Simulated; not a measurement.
Problem. Mo (bcc (W type), Im-3m) is relaxed with PBE in a plane-wave PAW code. What lattice parameters of the conventional cell result?

Solution. a = 3.160 Å.

Measured, for comparison: a (Å) 3.141 [static lattice; 0 K; as given in Daniel Mejia-Rodriguez, S. B. Trickey, Physical review. B. (2018), arXiv:1807.09216] against 3.160. The calculation is for a static lattice.

Symmetry was held in the PBE relaxation. The run is not spin-polarised.

Potentials: the earlier of the program's two PAW sets.
